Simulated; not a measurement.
CdSe (zinc blende): measured values beside static-lattice DFT from the program (plane waves, PAW), each functional on its own relaxed cell.

Basis and source of the measured values:
- a, V: room temperature; as given in arXiv:1206.3780
- gap: 0 K or low temperature; as given in arXiv:1206.3780

```csv
quantity,measured,HSE06,PBE,r²SCAN
a (Å),6.077,6.144,6.196,6.133
V (Å³/atom),28.05,29.00,29.74,28.84
gap (eV),1.77,1.47,0.49,1.04
gap with spin–orbit coupling (eV),1.77,–,–,0.92
```

Where the basis is not the static lattice, differences also hold thermal and zero-point effects, which the calculations leave out.

All cells were relaxed under the symmetry of their starts (and spin orders); stability against distortions was not tested throughout. Scalar-relativistic: spin–orbit coupling is off unless named, which matters more the heavier the elements.

Potentials: the later of the program's two PAW sets.

The program is a plane-wave DFT code.
